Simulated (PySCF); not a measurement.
**AlH (SMILES [AlH]): SVWN5/def2-SVP**

Aim: the vertical singlet–triplet gap of AlH at SVWN5/def2-SVP, from 2 runs. Input form: a Python script.

Program for the calculation: PySCF 2.14.0.

10 further runs of the same task are left out: 10 set aside as unsound or not needed.

**1. The molecule**

AlH: 2 atoms, total charge 0, spin state singlet. As SMILES, `[AlH]`. The coordinates come from a PBE0-D4/def2-TZVP relaxation.

Bond lengths: Al1–H2 1.665 Å.

**2. A single-point energy at SVWN5/def2-SVP**

job.py

```python
# AlH
from pyscf import gto, dft

system = gto.Mole()
system.atom = 'Al -0.000000 0.000000 -0.025640; H 0.000000 -0.000000 1.639110'
system.basis = 'def2-svp'
system.verbose = 4
system.spin = 0
system.max_memory = 1860
system.charge = 0
system.build()

ks = dft.RKS(system, xc='svwn')
ks.conv_tol = 1e-10
ks.grids.level = 5
ks.kernel()
if not ks.converged:
    ks = ks.newton().run(ks.mo_coeff, ks.mo_occ)

energy = ks.e_tot
print('E = %.10f Eh' % energy)
```

On the command line:

```
$ OMP_NUM_THREADS=1 python job.py
```

The log of the run:

```text
PySCF version 2.14.0

[INPUT] num. atoms = 2
[INPUT] num. electrons = 14
[INPUT] charge = 0
[INPUT] spin (= nelec alpha-beta = 2S) = 0
[INPUT] symmetry False subgroup None
[INPUT] Mole.unit = angstrom
[INPUT] Symbol           X                Y                Z      unit          X                Y                Z       unit  Magmom
[INPUT]  1 Al     0.000000000000   0.000000000000  -0.025640000000 AA    0.000000000000   0.000000000000  -0.048452577834 Bohr   0.0
[INPUT]  2 H      0.000000000000   0.000000000000   1.639110000000 AA    0.000000000000   0.000000000000   3.097468988036 Bohr   0.0

nuclear repulsion = 4.13233442977024
number of shells = 11
number of NR pGTOs = 43
number of NR cGTOs = 23
basis = def2-svp
ecp = {}

******** <class 'pyscf.dft.rks.RKS'> ********
method = RKS
initial guess = minao
damping factor = 0
level_shift factor = 0
DIIS = <class 'pyscf.scf.diis.CDIIS'>
diis_start_cycle = 1
diis_space = 8
diis_damp = 0
SCF conv_tol = 1e-10
SCF conv_tol_grad = None
SCF max_cycles = 50
direct_scf = True
direct_scf_tol = 1e-13
XC library pyscf.dft.libxc version 7.0.0
    S. Lehtola, C. Steigemann, M. J.T. Oliveira, and M. A.L. Marques.,  SoftwareX 7, 1–5 (2018)
XC functionals = svwn
    P. A. M. Dirac.,  Math. Proc. Cambridge Philos. Soc. 26, 376 (1930)
    F. Bloch.,  Z. Phys. 57, 545 (1929)
    S. H. Vosko, L. Wilk, and M. Nusair.,  Can. J. Phys. 58, 1200 (1980)
radial grids:
    Treutler-Ahlrichs [JCP 102, 346 (1995); DOI:10.1063/1.469408] (M4) radial grids

becke partition: Becke, JCP 88, 2547 (1988); DOI:10.1063/1.454033
pruning grids: <function nwchem_prune>
grids dens level: 5
symmetrized grids: False
atomic radii adjust function: <function treutler_atomic_radii_adjust>
small_rho_cutoff = 0
Set gradient conv threshold to 1e-05
Initial guess from minao.
tot grids = 66592
init E= -241.715412810953
  HOMO = -0.195218835613436  LUMO = -0.0943388233608943  gap/eV = 2.74508
cycle= 1 E= -241.815579890437  delta_E= -0.1  |g|= 0.135  |ddm|= 1.08
  HOMO = -0.170388854341551  LUMO = -0.101380984296115  gap/eV = 1.87780
cycle= 2 E= -241.818030956897  delta_E= -0.00245  |g|= 0.0976  |ddm|= 0.446
  HOMO = -0.17779816801421  LUMO = -0.0965222900874906  gap/eV = 2.21163
cycle= 3 E= -241.823600656368  delta_E= -0.00557  |g|= 0.0155  |ddm|= 0.296
  HOMO = -0.178691304829866  LUMO = -0.0970444113460512  gap/eV = 2.22173
cycle= 4 E= -241.823800627085  delta_E= -0.0002  |g|= 0.000847  |ddm|= 0.0667
  HOMO = -0.178829678607328  LUMO = -0.0972254445286992  gap/eV = 2.22056
cycle= 5 E= -241.823801051613  delta_E= -4.25e-07  |g|= 0.000195  |ddm|= 0.00292
  HOMO = -0.178756652743795  LUMO = -0.0971584227987279  gap/eV = 2.22040
cycle= 6 E= -241.823801071795  delta_E= -2.02e-08  |g|= 1.92e-05  |ddm|= 0.000669
  HOMO = -0.178761830498996  LUMO = -0.097160487926205  gap/eV = 2.22049
cycle= 7 E= -241.823801071996  delta_E= -2.01e-10  |g|= 1.72e-06  |ddm|= 5.58e-05
  HOMO = -0.178761482575753  LUMO = -0.0971601957368784  gap/eV = 2.22048
cycle= 8 E= -241.823801071998  delta_E= -1.34e-12  |g|= 5.6e-08  |ddm|= 6.22e-06
  HOMO = -0.178761446377789  LUMO = -0.0971601651067522  gap/eV = 2.22048
Extra cycle  E= -241.823801071998  delta_E= -1.14e-13  |g|= 4.71e-08  |ddm|= 4.33e-07
converged SCF energy = -241.823801071998
E = -241.8238010720 Eh
```

Run time: 1 s. Hardware: 1 thread of Arm Neoverse V2, shared host; peak memory 0.13 GiB.

**3. The triplet at the same level**

mol.xyz

```xyz
2
AlH
Al     0.000000     0.000000    -0.025640
H      0.000000     0.000000     1.639110
```

input.py

```python
from pyscf import gto, dft

mol = gto.Mole()
mol.atom = 'mol.xyz'
mol.max_memory = 1860
mol.verbose = 3
mol.basis = 'def2-svp'
mol.spin = 2
mol.build()

calc0 = dft.UKS(mol, xc='svwn')
calc0.conv_tol = 1e-10
calc0.grids.level = 5
calc0.kernel()
if not calc0.converged:
    calc0 = calc0.newton().run(calc0.mo_coeff, calc0.mo_occ)

etot = calc0.e_tot
print('Final energy', etot)
```

On the command line:

```
$ OMP_NUM_THREADS=1 python input.py
```

The log of the run:

```text
WARN: HOMO -0.0943388233608932 >= LUMO -0.195218835613434

WARN: HOMO -0.133563935642794 >= LUMO -0.179624804967934

WARN: HOMO -0.122402615929649 >= LUMO -0.174208844526631

WARN: HOMO -0.121711371796954 >= LUMO -0.170890636978837

WARN: HOMO -0.122191026944368 >= LUMO -0.171174152608205

WARN: HOMO -0.122090266351965 >= LUMO -0.171048885743336

WARN: HOMO -0.122097019698625 >= LUMO -0.17104590340931

WARN: HOMO -0.122098302199017 >= LUMO -0.171048227315674

WARN: HOMO -0.122098061261379 >= LUMO -0.171048105747902

converged SCF energy = -241.758202724867  <S^2> = 2.001054  2S+1 = 3.0007026
Final energy -241.7582027248673
```

Run time: 1.5 s. Hardware: 1 thread of Arm Neoverse V2, shared host; peak memory 0.14 GiB.

**4. Outcome**

At SVWN5/def2-SVP:

| quantity | value |
| --- | --- |
| singlet: total energy | -241.82380 Eh |
| singlet: dipole moment | 0.08 D |
| singlet: HOMO energy | -4.86 eV |
| singlet: LUMO energy | -2.64 eV |
| singlet: HOMO–LUMO gap | 2.22 eV |
| triplet: total energy | -241.75820 Eh |
| triplet: dipole moment | 0.49 D |
| triplet: HOMO energy (highest over α and β) | -3.32 eV |
| triplet: ⟨S²⟩ | 2.001 |
| vertical energy of the triplet above the singlet | 1.785 eV |

In words: At this shape the triplet lies 1.79 eV (41 kcal/mol) above the singlet.
